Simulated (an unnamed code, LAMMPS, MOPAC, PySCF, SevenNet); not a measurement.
**Zinc-blende GaAs, lattice parameter a**

Reference value: 5.64 Å (measured, static lattice: zero-point anharmonic expansion removed; as tabulated in Mejia-Rodriguez and Trickey (2018), arXiv:1807.09216).

Problem. What do BOP GaAs.bop.table, PM7 semi-empirical Hartree-Fock (MOPAC), SevenNet-l3i5, LDA, PBE, r²SCAN, PBE0, MP2, CCSD give, and how far is each from the reference?

Solution. 
```tsv
level (code)	value (Å)	error (%)
BOP GaAs.bop.table (LAMMPS)	5.664	+0.43
PM7 semi-empirical Hartree-Fock (MOPAC)	5.640	0.00
SevenNet-l3i5	5.753	+2.00
LDA (unnamed code)	5.603	-0.66
PBE (unnamed code)	5.745	+1.86
r²SCAN (unnamed code)	5.667	+0.48
PBE0 (unnamed code)	5.677	+0.66
MP2 (PySCF)	5.698 ± 0.02	+1.03
CCSD (PySCF)	5.716 ± 0.02	+1.35
```

Of the ranked levels PM7 semi-empirical Hartree-Fock (MOPAC) (0.00 %) comes nearest. Farthest off among them: SevenNet-l3i5 (+2.00 %). Of the ranked levels only PM7 semi-empirical Hartree-Fock (MOPAC) lands within 0.3 %.

A ± on a computed value is a rough bar: the spread of its extrapolation, a floor set from checks against published values, or a statistical error. PM7 semi-empirical Hartree-Fock (MOPAC): the method was fitted mainly to molecules. PM7 semi-empirical Hartree-Fock (MOPAC): the run uses a supercell at the zone centre in place of a k mesh. Cutoffs and k meshes differ between the levels. The unnamed code's density-functional and Hartree–Fock values are scalar-relativistic unless marked +SOC, with PAW data made under PBE.

Empirical potentials (BOP GaAs.bop.table) are fitted to chosen data: where that held the value shown, agreement is built in, and what lay outside the fit can be far off. Machine-learned potentials (SevenNet-l3i5) are trained on DFT data: a solid inside that data is no test of them.

Differences are worked out from the printed values.

The unnamed code is a first-principles code.
